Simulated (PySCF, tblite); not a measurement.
# C₂H₄: changes of charge, electronic excitations, EPR parameters, part 4 of 4

tblite 0.8.0 and PySCF 2.14.0. Atoms count from 0.

## 36. Single point (C2H4− (doublet)): PBE/ma-def2-TZVP

Geometry: PBE0-D3(BJ)/ma-def2-SVP, that of another charge or spin state.

What the job is given:

```
{"job": {"kind": "sp", "xc": "PBE", "basis": "ma-def2-TZVP", "grid": 2}, "charge": -1, "multiplicity": 2}
C     -0.663963    -0.037733    -0.013753
C      0.666076     0.038875    -0.000589
H     -1.292010     0.847236     0.127247
H     -1.183374    -0.988809    -0.165929
H      1.294139    -0.846088    -0.141551
H      1.185467     0.989953     0.151633
```

The program printed:

```text
final grid: 43904 points
cycle   1  E = -78.1463565318  dE =  2.391e-01  |g| = 6.780e-01  |ddm| = 4.014e+00
cycle   2  E = -77.4571304087  dE =  6.892e-01  |g| = 1.341e+00  |ddm| = 4.040e+00
cycle   3  E = -78.3917472564  dE = -9.346e-01  |g| = 2.445e-01  |ddm| = 1.536e+00
cycle   4  E = -78.4463577552  dE = -5.461e-02  |g| = 1.454e-01  |ddm| = 3.721e+00
cycle   5  E = -78.4603852746  dE = -1.403e-02  |g| = 5.104e-02  |ddm| = 3.381e-01
cycle   6  E = -78.4623187170  dE = -1.933e-03  |g| = 8.159e-03  |ddm| = 2.795e-01
cycle   7  E = -78.4623654801  dE = -4.676e-05  |g| = 3.809e-03  |ddm| = 3.538e-01
cycle   8  E = -78.4623747233  dE = -9.243e-06  |g| = 2.633e-03  |ddm| = 4.892e-01
cycle   9  E = -78.4623850125  dE = -1.029e-05  |g| = 3.775e-04  |ddm| = 2.693e-01
cycle  10  E = -78.4623848700  dE =  1.425e-07  |g| = 5.210e-04  |ddm| = 1.380e-01
cycle  11  E = -78.4623856150  dE = -7.450e-07  |g| = 3.034e-05  |ddm| = 8.672e-02
cycle  12  E = -78.4623856209  dE = -5.894e-09  |g| = 4.388e-06  |ddm| = 3.797e-03
converged SCF energy = -78.4623856209
```

Run time: 3.3 s. Hardware: 1 thread of Arm Neoverse V1, shared host; peak memory 0.43 GiB.

## 37. Changes of charge: PBE/ma-def2-TZVP

This step combines the energies above: geometries from PBE0-D3(BJ)/ma-def2-SVP, zero-point and thermal terms from PBE0-D3(BJ)/ma-def2-SVP.

What the job is given:

```
{"job": {"kind": "rx", "dirs": [1, -1], "geom": {"xc": "PBE0", "basis": "ma-def2-SVP", "d3": "d3bj", "grid": 1}, "hess": 1, "level": {"xc": "PBE", "basis": "ma-def2-TZVP", "grid": 2, "solvents": ["water"]}}, "charge": 0, "multiplicity": 1}
C     -0.663963    -0.037733    -0.013753
C      0.666076     0.038875    -0.000589
H     -1.292010     0.847236     0.127247
H     -1.183374    -0.988809    -0.165929
H      1.294139    -0.846088    -0.141551
H      1.185467     0.989953     0.151633
```

Output (the driver's rows laid out field by field):

```text
ionisation and electron attachment, PBE/ma-def2-TZVP // PBE0-D3(BJ)/ma-def2-SVP

row 1
  change                  oxidation
  charge                  1
  multiplicity            2
  vertical_ev             10.6379
  vertical_s2             0.752
  formula                 C2H4
  smiles                  [CH2][CH2+]
  kept                    yes
  pieces                  1
  point_group             D2
  adiabatic_electronic_ev 10.3393
  adiabatic_ev            10.2754
  free_energy_ev          10.2541
  s2                      0.754
  bonds_moved             0 1 1.332 1.391; 1 5 1.094 1.102; 0 2 1.094 1.102; 1 4 1.094 1.102
  spin_on                 0 C 0.492; 1 C 0.492
  charge_moved            0 C 0.285; 1 C 0.285; 5 H 0.108; 2 H 0.108
  vertical_back_ev        9.8388
  relaxation_parent_ev    0.5004
  relaxation_ion_ev       0.2986
  reorganisation_ev       0.799
  solution                solvent water, absolute_potential_v 7.3186, solvation_parent_kj -5.92, solvation_ion_kj -289.15

row 2
  change                  reduction
  charge                  -1
  multiplicity            2
  vertical_ev             -1.0408
  vertical_s2             0.75
```

Run time: 13 s. Hardware: 1 thread of Arm Neoverse V1, shared host; peak memory 0.43 GiB.

Energy taken up on oxidation, or given off on reduction (eV; adiabatic with zero-point energy):

```csv
change,product,vertical,adiabatic,free energy,reorganisation,⟨S²⟩
oxidation (multiplicity 2),[CH2][CH2+],10.64,10.28,10.25,0.80,0.75
reduction (multiplicity 2),–,-1.04,–,–,–,–
```

On oxidation to multiplicity 2 charge changes most on C0 (+0.28 e), C1 (+0.28 e), H5 (+0.11 e); the spin sits on C0 (0.49), C1 (0.49); the bond C0–C1 goes from 1.332 to 1.391 Å; the absolute potential is 7.32 V in water.

## 38. Single point (C₂H₄): BHandHLYP/ma-def2-TZVP

Geometry: PBE0-D3(BJ)/ma-def2-SVP.

What the job is given:

```
{"job": {"kind": "sp", "xc": "BHandHLYP", "basis": "ma-def2-TZVP", "grid": 2}, "charge": 0, "multiplicity": 1}
C     -0.663963    -0.037733    -0.013753
C      0.666076     0.038875    -0.000589
H     -1.292010     0.847236     0.127247
H     -1.183374    -0.988809    -0.165929
H      1.294139    -0.846088    -0.141551
H      1.185467     0.989953     0.151633
```

The program printed:

```text
coarse grid: 4656 points
cycle   1  E = -78.5530893618  dE =  8.200e-03  |g| = 2.027e-01  |ddm| = 1.519e+00
cycle   2  E = -78.5607151751  dE = -7.626e-03  |g| = 1.337e-01  |ddm| = 2.104e-01
cycle   3  E = -78.5652869354  dE = -4.572e-03  |g| = 1.857e-02  |ddm| = 8.817e-02
cycle   4  E = -78.5653926180  dE = -1.057e-04  |g| = 1.189e-03  |ddm| = 1.509e-02
cycle   5  E = -78.5653931291  dE = -5.111e-07  |g| = 1.937e-04  |ddm| = 1.205e-03
final grid: 43904 points
cycle   6  E = -78.5637444843  dE = -8.572e-06  |g| = 1.829e-03  |ddm| = 1.667e-02
cycle   7  E = -78.5637448564  dE = -3.721e-07  |g| = 1.406e-03  |ddm| = 2.277e-03
cycle   8  E = -78.5637453566  dE = -5.002e-07  |g| = 5.737e-05  |ddm| = 8.365e-04
cycle   9  E = -78.5637453580  dE = -1.492e-09  |g| = 1.260e-05  |ddm| = 1.109e-04
converged SCF energy = -78.5637453580
```

Wall time 0.78 s (1 thread of Arm Neoverse V1, shared host); peak memory 0.43 GiB.

## 39. Single point (C2H4+ (doublet)): BHandHLYP/ma-def2-TZVP

Geometry: PBE0-D3(BJ)/ma-def2-SVP, that of another charge or spin state.

Settings changed since step 38:

```diff
@@ -1,2 +1,2 @@
-{"job": {"kind": "sp", "xc": "BHandHLYP", "basis": "ma-def2-TZVP", "grid": 2}, "charge": 0, "multiplicity": 1}
+{"job": {"kind": "sp", "xc": "BHandHLYP", "basis": "ma-def2-TZVP", "grid": 2}, "charge": 1, "multiplicity": 2}
 C     -0.663963    -0.037733    -0.013753
```

The program printed:

```text
final grid: 43904 points
cycle   1  E = -78.1725360228  dE = -3.307e-02  |g| = 1.845e-01  |ddm| = 3.116e-01
cycle   2  E = -78.1827682759  dE = -1.023e-02  |g| = 1.123e-01  |ddm| = 1.740e-01
cycle   3  E = -78.1891096622  dE = -6.341e-03  |g| = 2.733e-03  |ddm| = 6.708e-02
cycle   4  E = -78.1891177445  dE = -8.082e-06  |g| = 7.745e-04  |ddm| = 3.751e-03
cycle   5  E = -78.1891186765  dE = -9.320e-07  |g| = 1.965e-04  |ddm| = 1.258e-03
cycle   6  E = -78.1891187379  dE = -6.144e-08  |g| = 3.210e-05  |ddm| = 3.567e-04
cycle   7  E = -78.1891187393  dE = -1.320e-09  |g| = 3.023e-06  |ddm| = 5.310e-05
converged SCF energy = -78.1891187393
```

Run time: 1.5 s. Hardware: 1 thread of Arm Neoverse V1, shared host; peak memory 0.43 GiB.

## 40. Single point (C₂H₄): BHandHLYP/ma-def2-TZVP

Geometry: PBE0-D3(BJ)/ma-def2-SVP, that of another charge or spin state.

What the job is given:

```
{"job": {"kind": "sp", "xc": "BHandHLYP", "basis": "ma-def2-TZVP", "grid": 2}, "charge": 0, "multiplicity": 1}
C     -0.692614    -0.038579    -0.021937
C      0.696519     0.041078    -0.006924
H     -1.315796     0.789624     0.351289
H     -1.209151    -0.932527    -0.406067
H      1.319271    -0.863175     0.082658
H      1.213547     1.010663    -0.085407
```

The program printed:

```text
coarse grid: 4656 points
cycle   1  E = -78.5329123883  dE = -7.568e-02  |g| = 1.717e-01  |ddm| = 1.511e+00
cycle   2  E = -78.5397637981  dE = -6.851e-03  |g| = 1.032e-01  |ddm| = 1.837e-01
cycle   3  E = -78.5424903128  dE = -2.727e-03  |g| = 2.070e-02  |ddm| = 7.379e-02
cycle   4  E = -78.5426215102  dE = -1.312e-04  |g| = 1.208e-03  |ddm| = 1.653e-02
cycle   5  E = -78.5426221415  dE = -6.313e-07  |g| = 2.341e-04  |ddm| = 1.404e-03
final grid: 43904 points
cycle   6  E = -78.5409317572  dE = -7.109e-06  |g| = 1.705e-03  |ddm| = 1.344e-02
cycle   7  E = -78.5409320889  dE = -3.317e-07  |g| = 1.319e-03  |ddm| = 2.076e-03
cycle   8  E = -78.5409325357  dE = -4.468e-07  |g| = 5.735e-05  |ddm| = 7.978e-04
cycle   9  E = -78.5409325371  dE = -1.362e-09  |g| = 2.762e-05  |ddm| = 1.058e-04
converged SCF energy = -78.5409325371
```

Wall time 0.81 s (1 thread of Arm Neoverse V1, shared host); peak memory 0.43 GiB.

## 41. Single point (C₂H₄+ (doublet), [CH2][CH2+]): BHandHLYP/ma-def2-TZVP

Geometry: PBE0-D3(BJ)/ma-def2-SVP.

Settings changed since step 40:

```diff
@@ -1,2 +1,2 @@
-{"job": {"kind": "sp", "xc": "BHandHLYP", "basis": "ma-def2-TZVP", "grid": 2}, "charge": 0, "multiplicity": 1}
+{"job": {"kind": "sp", "xc": "BHandHLYP", "basis": "ma-def2-TZVP", "grid": 2}, "charge": 1, "multiplicity": 2}
 C     -0.692614    -0.038579    -0.021937
```

The program printed:

```text
final grid: 43904 points
cycle   1  E = -78.1782100869  dE = -2.987e-02  |g| = 1.727e-01  |ddm| = 2.952e-01
cycle   2  E = -78.1873160406  dE = -9.106e-03  |g| = 1.066e-01  |ddm| = 1.634e-01
cycle   3  E = -78.1931377698  dE = -5.822e-03  |g| = 3.502e-03  |ddm| = 6.401e-02
cycle   4  E = -78.1931562735  dE = -1.850e-05  |g| = 9.749e-04  |ddm| = 4.571e-03
cycle   5  E = -78.1931579773  dE = -1.704e-06  |g| = 2.582e-04  |ddm| = 1.551e-03
cycle   6  E = -78.1931580817  dE = -1.043e-07  |g| = 6.373e-05  |ddm| = 4.243e-04
cycle   7  E = -78.1931580877  dE = -6.082e-09  |g| = 1.234e-05  |ddm| = 1.094e-04
converged SCF energy = -78.1931580877
```

Run time: 1.6 s. Hardware: 1 thread of Arm Neoverse V1, shared host; peak memory 0.43 GiB.

## 42. Single point (C2H4): BHandHLYP/ma-def2-TZVP in dichloromethane

Geometry: PBE0-D3(BJ)/ma-def2-SVP.

What the job is given:

```
{"job": {"kind": "sp", "xc": "BHandHLYP", "basis": "ma-def2-TZVP", "grid": 2, "solvent": "dichloromethane"}, "charge": 0, "multiplicity": 1}
C     -0.663963    -0.037733    -0.013753
C      0.666076     0.038875    -0.000589
H     -1.292010     0.847236     0.127247
H     -1.183374    -0.988809    -0.165929
H      1.294139    -0.846088    -0.141551
H      1.185467     0.989953     0.151633
```

The program printed:

```text
final grid: 43904 points
cycle   1  E = -78.5658227178  dE = -1.100e-04  |g| = 5.906e-03  |ddm| = 6.982e-02
cycle   2  E = -78.5658308740  dE = -8.156e-06  |g| = 4.412e-03  |ddm| = 1.366e-02
cycle   3  E = -78.5658358890  dE = -5.015e-06  |g| = 4.058e-04  |ddm| = 3.011e-03
cycle   4  E = -78.5658360430  dE = -1.540e-07  |g| = 3.018e-05  |ddm| = 1.922e-03
cycle   5  E = -78.5658360436  dE = -5.748e-10  |g| = 5.360e-06  |ddm| = 5.825e-05
converged SCF energy = -78.5658360436
```

It took 0.88 s on 1 thread of Arm Neoverse V1, shared host; peak memory 0.43 GiB.

## 43. Single point (C2H4+ (doublet), [CH2][CH2+]): BHandHLYP/ma-def2-TZVP in dichloromethane

Geometry: PBE0-D3(BJ)/ma-def2-SVP.

What the job is given:

```
{"job": {"kind": "sp", "xc": "BHandHLYP", "basis": "ma-def2-TZVP", "grid": 2, "solvent": "dichloromethane"}, "charge": 1, "multiplicity": 2}
C     -0.692614    -0.038579    -0.021937
C      0.696519     0.041078    -0.006924
H     -1.315796     0.789624     0.351289
H     -1.209151    -0.932527    -0.406067
H      1.319271    -0.863175     0.082658
H      1.213547     1.010663    -0.085407
```

The program printed:

```text
final grid: 43904 points
cycle   1  E = -78.2922033097  dE = -8.762e-05  |g| = 2.181e-03  |ddm| = 3.791e-02
cycle   2  E = -78.2922058560  dE = -2.546e-06  |g| = 1.052e-03  |ddm| = 5.927e-03
cycle   3  E = -78.2922064365  dE = -5.804e-07  |g| = 1.561e-04  |ddm| = 8.375e-04
cycle   4  E = -78.2922064597  dE = -2.326e-08  |g| = 3.131e-05  |ddm| = 3.641e-04
cycle   5  E = -78.2922064625  dE = -2.750e-09  |g| = 1.684e-05  |ddm| = 4.713e-05
converged SCF energy = -78.2922064625
```

Wall time 1.4 s (1 thread of Arm Neoverse V1, shared host); peak memory 0.43 GiB.

## 44. Single point (C₂H₄− (doublet)): BHandHLYP/ma-def2-TZVP

Geometry: PBE0-D3(BJ)/ma-def2-SVP, that of another charge or spin state.

What the job is given:

```
{"job": {"kind": "sp", "xc": "BHandHLYP", "basis": "ma-def2-TZVP", "grid": 2}, "charge": -1, "multiplicity": 2}
C     -0.663963    -0.037733    -0.013753
C      0.666076     0.038875    -0.000589
H     -1.292010     0.847236     0.127247
H     -1.183374    -0.988809    -0.165929
H      1.294139    -0.846088    -0.141551
H      1.185467     0.989953     0.151633
```

The program printed:

```text
final grid: 43904 points
cycle   1  E = -78.5146195675  dE = -2.124e-03  |g| = 2.402e-02  |ddm| = 6.292e-01
cycle   2  E = -78.5150113929  dE = -3.918e-04  |g| = 1.941e-02  |ddm| = 3.015e-01
cycle   3  E = -78.5152705005  dE = -2.591e-04  |g| = 2.460e-03  |ddm| = 1.128e-01
cycle   4  E = -78.5153575147  dE = -8.701e-05  |g| = 1.000e-03  |ddm| = 2.256e-01
cycle   5  E = -78.5153752431  dE = -1.773e-05  |g| = 2.627e-04  |ddm| = 1.275e-01
cycle   6  E = -78.5153760893  dE = -8.462e-07  |g| = 4.598e-05  |ddm| = 2.904e-02
cycle   7  E = -78.5153761015  dE = -1.219e-08  |g| = 1.105e-05  |ddm| = 2.993e-03
cycle   8  E = -78.5153761019  dE = -3.789e-10  |g| = 2.383e-06  |ddm| = 5.622e-04
converged SCF energy = -78.5153761019
```

Wall time 1.8 s (1 thread of Arm Neoverse V1, shared host); peak memory 0.43 GiB.

## 45. Changes of charge: BHandHLYP/ma-def2-TZVP

This step combines the energies above: geometries from PBE0-D3(BJ)/ma-def2-SVP, zero-point and thermal terms from PBE0-D3(BJ)/ma-def2-SVP.

What the job is given:

```
{"job": {"kind": "rx", "dirs": [1, -1], "geom": {"xc": "PBE0", "basis": "ma-def2-SVP", "d3": "d3bj", "grid": 1}, "hess": 1, "level": {"xc": "BHandHLYP", "basis": "ma-def2-TZVP", "solvents": ["dichloromethane"]}}, "charge": 0, "multiplicity": 1}
C     -0.663963    -0.037733    -0.013753
C      0.666076     0.038875    -0.000589
H     -1.292010     0.847236     0.127247
H     -1.183374    -0.988809    -0.165929
H      1.294139    -0.846088    -0.141551
H      1.185467     0.989953     0.151633
```

Output (the driver's rows laid out field by field):

```text
ionisation and electron attachment, BHandHLYP/ma-def2-TZVP // PBE0-D3(BJ)/ma-def2-SVP

row 1
  change                  oxidation
  charge                  1
  multiplicity            2
  vertical_ev             10.1941
  vertical_s2             0.752
  formula                 C2H4
  smiles                  [CH2][CH2+]
  kept                    yes
  pieces                  1
  point_group             D2
  adiabatic_electronic_ev 10.0842
  adiabatic_ev            10.0203
  free_energy_ev          9.999
  s2                      0.756
  bonds_moved             0 1 1.332 1.391; 1 5 1.094 1.102; 0 2 1.094 1.102; 1 4 1.094 1.102
  spin_on                 0 C 0.506; 1 C 0.506
  charge_moved            1 C 0.291; 0 C 0.291; 2 H 0.105; 5 H 0.105
  vertical_back_ev        9.4634
  relaxation_parent_ev    0.6208
  relaxation_ion_ev       0.1099
  reorganisation_ev       0.7307
  solution                solvent dichloromethane, absolute_potential_v 7.3607, solvation_parent_kj -5.49, solvation_ion_kj -260.05

row 2
  change                  reduction
  charge                  -1
  multiplicity            2
  vertical_ev             -1.3162
  vertical_s2             0.75
```

It took 9.1 s on 1 thread of Arm Neoverse V1, shared host; peak memory 0.43 GiB.

Energy taken up on oxidation, or given off on reduction (eV; adiabatic with zero-point energy):

```csv
change,product,vertical,adiabatic,free energy,reorganisation,⟨S²⟩
oxidation (multiplicity 2),[CH2][CH2+],10.19,10.02,10.00,0.73,0.76
reduction (multiplicity 2),–,-1.32,–,–,–,–
```

On oxidation to multiplicity 2 charge changes most on C1 (+0.29 e), C0 (+0.29 e), H2 (+0.10 e); the spin sits on C0 (0.51), C1 (0.51); the bond C0–C1 goes from 1.332 to 1.391 Å; the absolute potential is 7.36 V in dichloromethane.

## 46. Summary of results

The summary covers parts 1 to 4.

```
                                     quantity                                                      value
    strongest single infrared mode (GFN2-xTB)                                       3129 cm⁻¹, 93 km/mol
                 zero-point energy (GFN2-xTB)                                              31.3 kcal/mol
                                  point group                                                        D2h
         rotational constants (main isotopes)                                   144.56, 29.98, 24.83 GHz
ionisation energy (wB97X-D3(BJ)/ma-def2-TZVP)                      vertical 10.55 eV, adiabatic 10.29 eV
electron affinity (wB97X-D3(BJ)/ma-def2-TZVP)  vertical -1.40 eV (unbound: the value hangs on the basis)
         lowest singlet (CAM-B3LYP/def2-SVPD)                                7.63 eV (162 nm), f = 0.068
     brightest single state of those computed                                state 2, 7.77 eV, f = 0.371
     ionisation energy (wB97X-D3(BJ)/cc-pVTZ)                      vertical 10.54 eV, adiabatic 10.28 eV
     electron affinity (wB97X-D3(BJ)/cc-pVTZ)  vertical -2.51 eV (unbound: the value hangs on the basis)
         ionisation energy (PBE/ma-def2-TZVP)                      vertical 10.64 eV, adiabatic 10.28 eV
         electron affinity (PBE/ma-def2-TZVP)  vertical -1.04 eV (unbound: the value hangs on the basis)
   ionisation energy (BHandHLYP/ma-def2-TZVP)                      vertical 10.19 eV, adiabatic 10.02 eV
   electron affinity (BHandHLYP/ma-def2-TZVP)  vertical -1.32 eV (unbound: the value hangs on the basis)
```

No mode is imaginary among the 12: a minimum at this level. The strongest single mode, at 3129 cm⁻¹, has its largest shares on H5, H4, H3 and H2 (the list is cut at 4 atoms). Unscaled tight-binding wavenumbers are off by several per cent, some by more. Its intensities can rank the bands wrongly. Over 2 steps the energy fell by 0.029 eV; of the close pairs, C1–H5 changed most, 1.078 to 1.094 Å (PBE0/ma-def2-SVP). At wB97X-D3(BJ)/ma-def2-TZVP, relaxation with the zero-point term after oxidation moves the energy taken up from 10.55 eV (vertical) to 10.29 eV (adiabatic, with zero-point energy). The first singlet state (HOMO→LUMO+1 0.98) lies at 7.63 eV and is bright; of the 6 states computed, the strongest absorption comes from state 2 at 7.77 eV.

Measured vertical value: 10.68 eV (NIST CCCBDB values in ase.data.cccbdb_ip); the calculated vertical value at wB97X-D3(BJ)/ma-def2-TZVP, 10.55 eV, differs by -0.13 eV.

Measured adiabatic value: 10.51 eV (NIST CCCBDB values in ase.data.cccbdb_ip); the calculated adiabatic value at wB97X-D3(BJ)/ma-def2-TZVP, 10.29 eV, differs by -0.22 eV.
